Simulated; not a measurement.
# SiNH2 (quartet): one geometry, many settings

Aim: run SiNH2 (quartet) at one geometry under a spread of methods and options, and see what each costs and gives.

Program: an electronic-structure code, Gaussian basis. Level of theory: the settings change from run to run. These are calculated values, not measurements.

19 further runs of the same task are left out: 9 that didn't finish, 10 set aside as unsound or not needed.

## (1) The system

The geometry is a PBE0/def2-TZVP stationary point (not a proven minimum) of the parent state, kept for this charge and spin.

4 atoms, charge 0, spin multiplicity 4.

Atoms are counted from 1 here; the program's logs count them from 0.

Bond lengths: Si1–N2 1.705 Å, N2–H3 1.010 Å, N2–H4 1.010 Å. Angles: Si1–N2–H3 124.3°, Si1–N2–H4 124.3°, H3–N2–H4 111.4°.

## (2) CCSD on UHF/STO-3G

in.yaml reads:

```yaml
crystal:
  periodic: [false, false, false]
  atoms:
    - {symbol: Si, position_ang: [0.000000, 0.000000, 0.645532]}
    - {symbol: N, position_ang: [0.000000, 0.000000, -1.059936]}
    - {symbol: H, position_ang: [0.000000, 0.834992, -1.628999]}
    - {symbol: H, position_ang: [0.000000, -0.834993, -1.628999]}
basis:
  gaussian: {orbitals: STO-3G, fitting: {mean_field: def2-universal-jkfit}}
magnetization: {spin_polarized: true, initial_magnetization: 3}
correlation: {method: ccsd, electrons: all}
accuracy: high
```

On the command line:

```bash
$ dft run in.yaml --threads 1 --pin off --events-out ev --progress --plain --max-ram 2393MiB
```

The log of the run:

```text
Functional definition: HF
  name "HF"
  cite "Fock, Z. Phys. 61, 126 (1930) doi:10.1007/BF01340294"
  parent pbe
  exchange = exact_x
  correlation = 0
241 factors; integrals over basis functions are off by at most 7.5e-3 eV
mean field evaluation 1: about -9257.6495 eV, gradient 1.1e1 eV
mean field evaluation 2: about -9258.6439 eV, gradient 2.6e0 eV
mean field evaluation 4: about -9258.7141 eV, gradient 2.0e-1 eV
mean field evaluation 8: about -9258.6439 eV, gradient 2.6e0 eV
mean field evaluation 16: about -9258.7150 eV, gradient 2.9e-5 eV
mean field evaluation 32: about -9260.3652 eV, gradient 1.6e-8 eV
mean field -9260.36516259 eV, -340.3121428242 hartree, gradient 1.6e-8 eV, S^2 3.750393; 4 other end points of the search recorded, 0 dependent functions left out
determinant -9260.36516259 eV, -340.3121428242 hartree, with singles and doubles -9262.21826618 eV, -340.3802431251 hartree
determinant -9258.71496250 eV, -340.2514990895 hartree, with singles and doubles -9260.39585443 eV, -340.3132707286 hartree
reference -9260.36516259 eV, -340.3121428242 hartree; 13, 10 occupied and 3, 6 virtual orbitals, 241 factors
second order -1.40836794 eV of doubles, -0.00000000 eV of singles
cycle   1  -1.85308471 eV  change    1.9e-5 eV  update   1.2e-4
cycle   2  -1.85306736 eV  change    1.7e-5 eV  update   7.3e-5
cycle   3  -1.85306339 eV  change    4.0e-6 eV  update   1.9e-5
cycle   4  -1.85306359 eV  change   -1.9e-7 eV  update   7.4e-6
cycle   5  -1.85306900 eV  change   -5.4e-6 eV  update   2.8e-6
cycle   6  -1.85307102 eV  change   -2.0e-6 eV  update   1.2e-6
cycle   7  -1.85306988 eV  change    1.1e-6 eV  update   4.0e-7
cycle   8  -1.85306948 eV  change    4.0e-7 eV  update   1.1e-7
cycle   9  -1.85306948 eV  change   -1.8e-9 eV  update   4.2e-8
cycle  10  -1.85306949 eV  change   -9.7e-9 eV  update   1.9e-8
cycle  11  -1.85306949 eV  change  -2.9e-10 eV  update   8.8e-9
cycle  12  -1.85306957 eV  change   -7.3e-8 eV  update   2.9e-8
cycle  13  -1.85306960 eV  change   -3.4e-8 eV  update   1.3e-8
cycle  14  -1.85306960 eV  change   -1.4e-9 eV  update   3.7e-9
cycle  15  -1.85306960 eV  change  -9.6e-10 eV  update   1.3e-9
Total energy: -9262.21823219 eV, -340.3802418760 hartree
```

Run time: 0.48 s. Hardware: 1 thread of Arm Neoverse V1, shared host.

From the report: ⟨S²⟩ of the determinant 3.750 (pure quartet: 3.75); correlation -1.8531 eV; T1 0.008; largest double amplitude 0.07.

## (3) HF/cc-pVDZ

in.yaml reads:

```yaml
crystal:
  periodic: [false, false, false]
  atoms:
    - {symbol: Si, position_ang: [0.000000, 0.000000, 0.645532]}
    - {symbol: N, position_ang: [0.000000, 0.000000, -1.059936]}
    - {symbol: H, position_ang: [0.000000, 0.834992, -1.628999]}
    - {symbol: H, position_ang: [0.000000, -0.834993, -1.628999]}
basis:
  gaussian: {orbitals: cc-pVDZ}
magnetization: {spin_polarized: false, initial_magnetization: 3}
hamiltonian: {xc: hf}
output: {orbitals: {seedname: orbitals}}
```

Same command.

The log of the run:

```text
Functional definition: HF
  name "HF"
  cite "Fock, Z. Phys. 61, 126 (1930) doi:10.1007/BF01340294"
  parent pbe
  exchange = exact_x
  correlation = 0
407 factors; integrals over basis functions are off by at most 1.4e-3 eV
mean field evaluation 1: about -9370.2282 eV, gradient 2.2e1 eV
mean field evaluation 2: about -9370.2305 eV, gradient 2.2e1 eV
mean field evaluation 4: about -9372.1620 eV, gradient 3.9e0 eV
mean field evaluation 8: about -9372.2481 eV, gradient 1.1e-4 eV
mean field evaluation 16: about -9370.7743 eV, gradient 7.6e-2 eV
mean field -9372.24813229 eV, -344.4237661238 hartree, gradient 2.3e-5 eV, S^2 3.750000; 0 other end points of the search recorded, 0 dependent functions left out
reference -9372.24813229 eV, -344.4237661238 hartree; 13, 10 occupied and 29, 32 virtual orbitals, 407 factors
Total energy: -9372.24813229 eV, -344.4237661238 hartree
```

It took 0.27 s on 1 thread of Arm Neoverse V1, shared host.

## (4) HF/def2-SVP

in.yaml, as its differences from that of step 3:

```diff
@@ -8,5 +8,5 @@
 basis:
-  gaussian: {orbitals: cc-pVDZ}
+  gaussian: {orbitals: def2-SVP}
 magnetization: {spin_polarized: false, initial_magnetization: 3}
 hamiltonian: {xc: hf}
-output: {orbitals: {seedname: orbitals}}
+output: {forces: true, orbitals: {seedname: orbitals}}
```

Launched as before.

The log of the run:

```text
Functional definition: HF
  name "HF"
  cite "Fock, Z. Phys. 61, 126 (1930) doi:10.1007/BF01340294"
  parent pbe
  exchange = exact_x
  correlation = 0
416 factors; integrals over basis functions are off by at most 7.5e-4 eV
mean field evaluation 1: about -9366.5681 eV, gradient 2.3e1 eV
mean field evaluation 2: about -9366.5685 eV, gradient 2.3e1 eV
mean field evaluation 4: about -9368.4736 eV, gradient 3.8e0 eV
mean field evaluation 8: about -9368.5476 eV, gradient 8.1e-5 eV
mean field evaluation 16: about -9366.8925 eV, gradient 3.8e0 eV
mean field -9368.54758205 eV, -344.2877734106 hartree, gradient 1.5e-5 eV, S^2 3.750000; 0 other end points of the search recorded, 0 dependent functions left out
the calculation of the forces begins
reference -9368.54758205 eV, -344.2877734106 hartree; 13, 10 occupied and 29, 32 virtual orbitals, 416 factors
Total energy: -9368.54758205 eV, -344.2877734106 hartree
Atom 0 at     0.000000     0.000000     0.645532 Å, force     0.000000     0.000000     0.680983 eV/Å
Atom 1 at     0.000000     0.000000    -1.059936 Å, force     0.000000     0.000000    -1.647398 eV/Å
Atom 2 at     0.000000     0.834992    -1.628999 Å, force     0.000000    -0.364124     0.483208 eV/Å
Atom 3 at     0.000000    -0.834993    -1.628999 Å, force    -0.000000     0.364124     0.483208 eV/Å
Dipole moment:     0.000000     0.000000    -0.147092 e Å
```

Run time: 0.3 s. Hardware: 1 thread of Arm Neoverse V1, shared host.

## (5) CCSD on ROHF/def2-SVP

in.yaml, as its differences from that of step 4:

```diff
@@ -8,5 +8,4 @@
 basis:
-  gaussian: {orbitals: def2-SVP}
+  gaussian: {orbitals: def2-SVP, point_charges: [{charge: 0.50, position_ang: [4.944, -0.595, -0.649]}]}
 magnetization: {spin_polarized: false, initial_magnetization: 3}
-hamiltonian: {xc: hf}
-output: {forces: true, orbitals: {seedname: orbitals}}
+correlation: {method: ccsd, electrons: outside_noble_gas}
```

Same command.

The log of the run:

```text
Functional definition: HF
  name "HF"
  cite "Fock, Z. Phys. 61, 126 (1930) doi:10.1007/BF01340294"
  parent pbe
  exchange = exact_x
  correlation = 0
416 factors; integrals over basis functions are off by at most 7.5e-4 eV
mean field evaluation 1: about -9366.6197 eV, gradient 2.3e1 eV
mean field evaluation 2: about -9366.6201 eV, gradient 2.3e1 eV
mean field evaluation 4: about -9368.5306 eV, gradient 3.8e0 eV
mean field evaluation 8: about -9368.6048 eV, gradient 8.3e-5 eV
mean field evaluation 16: about -9368.6042 eV, gradient 9.4e-2 eV
mean field evaluation 32: about -9366.9582 eV, gradient 5.9e-1 eV
mean field evaluation 64: about -9364.1432 eV, gradient 7.9e-4 eV
mean field evaluation 96: about -9366.1831 eV, gradient 6.6e0 eV
mean field evaluation 128: about -9364.0977 eV, gradient 2.9e0 eV
mean field -9368.60483343 eV, -344.2898773602 hartree, gradient 1.0e-6 eV, S^2 3.750000; 3 other end points of the search recorded, 0 dependent functions left out
mean field evaluation 160: about -9368.4889 eV, gradient 3.0e0 eV
determinant -9368.60483343 eV, -344.2898773602 hartree, with singles and doubles -9374.86906564 eV, -344.5200836477 hartree
determinant -9366.94803595 eV, -344.2289911756 hartree, with singles and doubles -9373.34430464 eV, -344.4640497144 hartree
6 core orbitals not correlated: weight in the atoms' cores, before any rotation towards them, 1.000 or more for the frozen orbitals, at most 0.000 for the correlated occupied ones
reference -9368.60483343 eV, -344.2898773602 hartree; 7, 4 occupied and 29, 32 virtual orbitals, 416 factors
second order -5.72732337 eV of doubles, -0.02074339 eV of singles
cycle   1  -6.26426587 eV  change   -3.4e-5 eV  update   6.0e-4
cycle   2  -6.26430349 eV  change   -3.8e-5 eV  update   4.4e-4
cycle   3  -6.26416698 eV  change    1.4e-4 eV  update   2.8e-4
cycle   4  -6.26421655 eV  change   -5.0e-5 eV  update   2.1e-4
cycle   5  -6.26446743 eV  change   -2.5e-4 eV  update   9.8e-5
cycle   6  -6.26440175 eV  change    6.6e-5 eV  update   4.4e-5
cycle   7  -6.26432198 eV  change    8.0e-5 eV  update   1.6e-5
cycle   8  -6.26432144 eV  change    5.5e-7 eV  update   3.6e-6
Total energy: -9374.86915487 eV, -344.5200869268 hartree
```

Run time: 1.7 s. Hardware: 1 thread of Arm Neoverse V1, shared host.

From the report: correlation -6.2643 eV; T1 0.019; largest double amplitude 0.04.

## (6) CCSD(T) on UHF/def2-SVP

in.yaml reads:

```yaml
crystal:
  periodic: [false, false, false]
  atoms:
    - {symbol: Si, position_ang: [0.000000, 0.000000, 0.645532]}
    - {symbol: N, position_ang: [0.000000, 0.000000, -1.059936]}
    - {symbol: H, position_ang: [0.000000, 0.834992, -1.628999]}
    - {symbol: H, position_ang: [0.000000, -0.834993, -1.628999]}
basis:
  gaussian: {orbitals: def2-SVP}
magnetization: {spin_polarized: true, initial_magnetization: 3}
correlation: {method: ccsd_t, electrons: all, diis_vectors: 4}
scf: {lower_state_search: off}
```

Launched as before.

The log of the run:

```text
Functional definition: HF
  name "HF"
  cite "Fock, Z. Phys. 61, 126 (1930) doi:10.1007/BF01340294"
  parent pbe
  exchange = exact_x
  correlation = 0
these checks for a lower state are left out or cut short: stability, starts, cluster_reference, orbital_swaps, neighbouring_geometries, increment
416 factors; integrals over basis functions are off by at most 7.5e-4 eV
mean field evaluation 1: about -9366.5394 eV, gradient 1.7e1 eV
mean field evaluation 2: about -9366.5397 eV, gradient 1.7e1 eV
mean field evaluation 4: about -9368.4299 eV, gradient 3.0e0 eV
mean field evaluation 8: about -9368.5819 eV, gradient 4.6e-2 eV
mean field -9368.58199708 eV, -344.2890381398 hartree, gradient 1.7e-6 eV, S^2 3.753230; 0 other end points of the search recorded, 0 dependent functions left out
reference -9368.58199708 eV, -344.2890381398 hartree; 13, 10 occupied and 29, 32 virtual orbitals, 416 factors
second order -6.00607518 eV of doubles, -0.00000000 eV of singles
cycle   1  -6.29299772 eV  change   -2.9e-1 eV  update   5.6e-2
cycle   2  -6.47592728 eV  change   -1.8e-1 eV  update   2.1e-2
cycle   3  -6.51084770 eV  change   -3.5e-2 eV  update   1.1e-2
cycle   4  -6.50692521 eV  change    3.9e-3 eV  update   4.1e-3
cycle   5  -6.50755280 eV  change   -6.3e-4 eV  update   1.6e-3
cycle   6  -6.50725662 eV  change    3.0e-4 eV  update   4.5e-4
cycle   7  -6.50758765 eV  change   -3.3e-4 eV  update   1.5e-4
cycle   8  -6.50758972 eV  change   -2.1e-6 eV  update   4.8e-5
cycle   9  -6.50762506 eV  change   -3.5e-5 eV  update   1.9e-5
cycle  10  -6.50762979 eV  change   -4.7e-6 eV  update   7.1e-6
perturbative correction -0.16083664 eV, -0.0059106377 hartree
Total energy: -9375.25046351 eV, -344.5340997611 hartree
Checks for a lower state left out: stability, starts, cluster_reference, orbital_swaps, neighbouring_geometries, increment
```

Run time: 1.4 s. Hardware: 1 thread of Arm Neoverse V1, shared host.

From the report: ⟨S²⟩ of the determinant 3.753 (pure quartet: 3.75); correlation -6.6685 eV; T1 0.011; largest double amplitude 0.04.

(Part 1 of 2 ends here.)
